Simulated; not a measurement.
# AlF2 (doublet): one geometry, many settings at angle F2–Al1–F3 = 119.7°

Aim: run AlF2 (doublet) at one geometry under a spread of methods and options, and see what each costs and gives.

Method: the settings change from run to run; program: unnamed code, Gaussian basis.

32 further runs of the same task are left out: 16 for a known fault of the program, 2 for a mislabelled method, 13 that didn't finish, 1 set aside as unsound or not needed.

### Step 1. The geometry

The geometry derives from a PBE0/def2-TZVP stationary point (not a proven minimum). One angle is set to the value named; bond lengths are kept.

3 atoms, charge 0, spin multiplicity 2.

Atoms are counted from 1 here; the program's logs count them from 0.

Bond lengths: Al1–F2 1.647 Å, Al1–F3 1.647 Å. Angles: F2–Al1–F3 119.7°.

### Step 2. CCSD(T) on ROHF/cc-pVDZ

Contents of in.yaml:

```yaml
crystal:
  periodic: [false, false, false]
  atoms:
    - {symbol: Al, position_ang: [0.000000, -0.483815, 0.000000]}
    - {symbol: F, position_ang: [0.000000, 0.343557, -1.423547]}
    - {symbol: F, position_ang: [0.000000, 0.343557, 1.423547]}
basis:
  gaussian: {orbitals: cc-pVDZ}
magnetization: {spin_polarized: false, initial_magnetization: 1}
correlation: {method: ccsd_t, electrons: outside_noble_gas}
accuracy: high
scf: {lower_state_search: off}
```

Run with:

```console
$ dft run in.yaml --threads 1 --pin off --events-out ev --progress --plain --max-ram 2393MiB
```

Standard output:

```text
Functional definition: HF
  name "HF"
  cite "Fock, Z. Phys. 61, 126 (1930) doi:10.1007/BF01340294"
  parent pbe
  exchange = exact_x
  correlation = 0
these checks for a lower state are left out or cut short: stability, starts, cluster_reference, orbital_swaps, neighbouring_geometries, increment
890 factors; integrals over basis functions are off by at most 3.2e-9 eV
mean field evaluation 1: about -11994.6950 eV, gradient 3.8e1 eV
mean field evaluation 2: about -11994.7390 eV, gradient 3.8e1 eV
mean field evaluation 4: about -11997.8019 eV, gradient 1.4e0 eV
mean field evaluation 8: about -11997.8473 eV, gradient 1.0e-1 eV
mean field evaluation 16: about -11997.8476 eV, gradient 7.3e-9 eV
mean field -11997.84755009 eV, -440.9127650327 hartree, gradient 7.8e-9 eV, S^2 0.750000; 0 other end points of the search recorded, 0 dependent functions left out
7 core orbitals not correlated: weight in the atoms' cores, before any rotation towards them, 1.000 or more for the frozen orbitals, at most 0.000 for the correlated occupied ones
reference -11997.84755009 eV, -440.9127650327 hartree; 9, 8 occupied and 30, 31 virtual orbitals, 890 factors
second order -11.38784198 eV of doubles, -0.00809176 eV of singles
cycle   1  -11.18080579 eV  change    2.2e-1 eV  update   8.8e-2
cycle   2  -11.41853482 eV  change   -2.4e-1 eV  update   2.7e-2
cycle   3  -11.49760870 eV  change   -7.9e-2 eV  update   1.7e-2
cycle   4  -11.49367490 eV  change    3.9e-3 eV  update   4.3e-3
cycle   5  -11.48922977 eV  change    4.4e-3 eV  update   1.9e-3
cycle   6  -11.48999054 eV  change   -7.6e-4 eV  update   6.2e-4
cycle   7  -11.49030320 eV  change   -3.1e-4 eV  update   2.3e-4
cycle   8  -11.49030316 eV  change    3.9e-8 eV  update   9.0e-5
cycle   9  -11.49030759 eV  change   -4.4e-6 eV  update   3.3e-5
cycle  10  -11.49030779 eV  change   -2.0e-7 eV  update   1.0e-5
cycle  11  -11.49030984 eV  change   -2.1e-6 eV  update   4.2e-6
cycle  12  -11.49031149 eV  change   -1.6e-6 eV  update   1.3e-6
cycle  13  -11.49031085 eV  change    6.4e-7 eV  update   4.3e-7
cycle  14  -11.49031074 eV  change    1.1e-7 eV  update   1.7e-7
cycle  15  -11.49031077 eV  change   -3.3e-8 eV  update   7.0e-8
cycle  16  -11.49031078 eV  change   -3.9e-9 eV  update   2.7e-8
cycle  17  -11.49031023 eV  change    5.4e-7 eV  update   6.1e-8
cycle  18  -11.49031027 eV  change   -3.4e-8 eV  update   1.6e-8
cycle  19  -11.49031025 eV  change    2.1e-8 eV  update   4.9e-9
cycle  20  -11.49031024 eV  change    1.9e-9 eV  update   2.0e-9
cycle  21  -11.49031024 eV  change    1.0e-9 eV  update  6.2e-10
perturbative correction -0.18019480 eV, -0.0066220368 hartree
Total energy: -12009.51805513 eV, -441.3416481825 hartree
Checks for a lower state left out: stability, starts, cluster_reference, orbital_swaps, neighbouring_geometries, increment
```

It took 4 s on 1 thread of Arm Neoverse N1, shared host.

From the report: correlation -11.6705 eV; T1 0.018; largest double amplitude 0.02.

### Step 3. CISD/cc-pVDZ

Changes to in.yaml since step 2:

```diff
@@ -9,4 +9,3 @@
 magnetization: {spin_polarized: false, initial_magnetization: 1}
-correlation: {method: ccsd_t, electrons: outside_noble_gas}
-accuracy: high
-scf: {lower_state_search: off}
+correlation: {active_space: {ras: {orbitals: [15, 1, 30], electrons: 31, max_holes: 2, max_particles: 2}, fixed_orbitals: true}}
+scf: {lower_state_search: light}
```

The command is unchanged.

Standard output:

```text
Functional definition: HF
  name "HF"
  cite "Fock, Z. Phys. 61, 126 (1930) doi:10.1007/BF01340294"
  parent pbe
  exchange = exact_x
  correlation = 0
438 factors; integrals over basis functions are off by at most 4.6e-4 eV
mean field evaluation 1: about -11994.7025 eV, gradient 3.8e1 eV
mean field evaluation 2: about -11994.7445 eV, gradient 3.8e1 eV
mean field evaluation 4: about -11997.8005 eV, gradient 1.4e0 eV
mean field evaluation 8: about -11997.8470 eV, gradient 1.0e-1 eV
mean field -11997.84722928 eV, -440.9127532429 hartree, gradient 9.6e-6 eV, S^2 0.750000; 0 other end points of the search recorded, 0 dependent functions left out
reference -11997.84722928 eV, -440.9127532429 hartree; 16, 15 occupied and 30, 31 virtual orbitals, 438 factors
state -12008.70276570 eV, -441.3116868482 hartree
Total energy: -12008.70276570 eV, -441.3116868482 hartree
```

Wall time 82 s (1 thread of Arm Neoverse N1, shared host); peak memory 0.29 GiB.

From the report: 134,272 determinants.

### Step 4. CCSDTQ/STO-3G

Contents of in.yaml:

```yaml
crystal:
  periodic: [false, false, false]
  atoms:
    - {symbol: Al, position_ang: [0.000000, -0.483815, 0.000000]}
    - {symbol: F, position_ang: [0.000000, 0.343557, -1.423547]}
    - {symbol: F, position_ang: [0.000000, 0.343557, 1.423547]}
basis:
  gaussian: {orbitals: STO-3G}
magnetization: {spin_polarized: true, initial_magnetization: 1}
hamiltonian: {xc: {name: B3LYP}}
correlation: {method: ccsdtq, electrons: outside_noble_gas}
accuracy: high
```

The command is unchanged.

Standard output:

```text
Functional definition: B3LYP
  name "B3LYP"
  cite "Stephens, Devlin, Chabalowski & Frisch, J. Phys. Chem. 98, 11623 (1994) doi:10.1021/j100096a001"
  cite "Becke, Phys. Rev. A 38, 3098 (1988) doi:10.1103/PhysRevA.38.3098"
  cite "Lee, Yang & Parr, Phys. Rev. B 37, 785 (1988) doi:10.1103/PhysRevB.37.785"
  cite "Vosko, Wilk & Nusair, Can. J. Phys. 58, 1200 (1980) doi:10.1139/p80-159"
  parameter a0 = 0.2
  parameter ax = 0.72
  parameter ac = 0.81
  exchange = (1 - a0 - ax)*slater_x + ax*b88_x + a0*exact_x
  correlation = (1 - ac)*vwn_rpa_c + ac*lyp_c
332 factors; integrals over basis functions are off by at most 2.6e-8 eV
mean field evaluation 1: about -11869.0319 eV, gradient 1.7e1 eV
mean field evaluation 2: about -11869.0350 eV, gradient 1.7e1 eV
mean field evaluation 4: about -11871.7217 eV, gradient 1.3e0 eV
mean field evaluation 8: about -11871.7333 eV, gradient 7.2e-3 eV
mean field evaluation 16: about -11871.7333 eV, gradient 4.0e-8 eV
mean field -11871.73333992 eV, -436.2781532922 hartree, gradient 4.2e-8 eV, S^2 0.752488; 0 other end points of the search recorded, 0 dependent functions left out
7 core orbitals not correlated: weight in the atoms' cores, before any rotation towards them, 1.000 or more for the frozen orbitals, at most 0.000 for the correlated occupied ones
reference -11838.93326425 eV, -435.0727727439 hartree; 9, 8 occupied and 3, 4 virtual orbitals, 332 factors
second order -2.07053175 eV of doubles, -0.69265428 eV of singles
cycle   1  -1.92491450 eV  change    7.5e-1 eV  update   1.5e-1
cycle   2  -2.44892348 eV  change   -5.2e-1 eV  update   1.1e-1
cycle   3  -2.52890887 eV  change   -8.0e-2 eV  update   2.4e-2
cycle   4  -2.59365538 eV  change   -6.5e-2 eV  update   2.6e-2
cycle   5  -2.60614917 eV  change   -1.2e-2 eV  update   6.4e-3
cycle   6  -2.59881461 eV  change    7.3e-3 eV  update   4.4e-3
cycle   7  -2.60074088 eV  change   -1.9e-3 eV  update   1.9e-3
cycle   8  -2.60138737 eV  change   -6.5e-4 eV  update   8.9e-4
cycle   9  -2.60058161 eV  change    8.1e-4 eV  update   4.1e-4
cycle  10  -2.60038863 eV  change    1.9e-4 eV  update   1.8e-4
cycle  11  -2.60072461 eV  change   -3.4e-4 eV  update   1.0e-4
cycle  12  -2.60071454 eV  change    1.0e-5 eV  update   6.2e-5
cycle  13  -2.60069476 eV  change    2.0e-5 eV  update   2.2e-5
cycle  14  -2.60068372 eV  change    1.1e-5 eV  update   1.4e-5
cycle  15  -2.60066730 eV  change    1.6e-5 eV  update   6.6e-6
cycle  16  -2.60066193 eV  change    5.4e-6 eV  update   3.3e-6
cycle  17  -2.60065980 eV  change    2.1e-6 eV  update   2.6e-6
cycle  18  -2.60065992 eV  change   -1.2e-7 eV  update   6.8e-7
cycle  19  -2.60065974 eV  change    1.8e-7 eV  update   4.4e-7
cycle  20  -2.60065963 eV  change    1.1e-7 eV  update   2.4e-7
cycle  21  -2.60066003 eV  change   -4.0e-7 eV  update   1.4e-7
cycle  22  -2.60066016 eV  change   -1.3e-7 eV  update   9.4e-8
cycle  23  -2.60066002 eV  change    1.4e-7 eV  update   5.9e-8
cycle  24  -2.60066003 eV  change   -1.3e-8 eV  update   3.1e-8
cycle  25  -2.60066003 eV  change    2.7e-9 eV  update   2.8e-8
cycle  26  -2.60066003 eV  change   -3.6e-9 eV  update   1.0e-8
cycle  27  -2.60066003 eV  change    2.3e-9 eV  update   4.3e-9
cycle  28  -2.60066003 eV  change    1.9e-9 eV  update   1.8e-9
Total energy: -11841.53392427 eV, -435.1683452371 hartree
```

Run time: 1.7 min. Hardware: 1 thread of Arm Neoverse N1, shared host; peak memory 0.5 GiB.

From the report: ⟨S²⟩ of the determinant 0.752 (pure doublet: 0.75); correlation -2.6007 eV; T1 0.018; largest double amplitude 0.05. The orbitals are Kohn-Sham ones, so correlation energy and T1 don't compare with those on Hartree-Fock orbitals.

### Step 5. All runs side by side

Where basis and cores are those of an earlier UCCSDT(Q)/cc-pVDZ run (-12009.5584 eV), and the state is the same kind, the miss against it is given.

```
                            level         correlated  functions  energy (eV)  from UCCSDT(Q) (meV)     time
          CCSD(T) on ROHF/cc-pVDZ  outside noble gas         46  -12009.5181                  40.4      4 s
                     CISD/cc-pVDZ                all         46  -12008.7028                           82 s
CCSDTQ/STO-3G (on B3LYP orbitals)  outside noble gas         19  -11841.5339                        1.7 min
```

### Step 6. Summary of results

```
quantity                                       value
    runs                                           3
quickest                CCSD(T) on ROHF/cc-pVDZ, 4 s
 slowest  CCSDTQ/STO-3G (on B3LYP orbitals), 1.7 min
```

In words: Total energies in different bases, with other cores or another treatment of relativity can't be set against each other. CCSDTQ/STO-3G (on B3LYP orbitals) took 26 times as long as CCSD(T) on ROHF/cc-pVDZ; the jobs differ in more than the method.
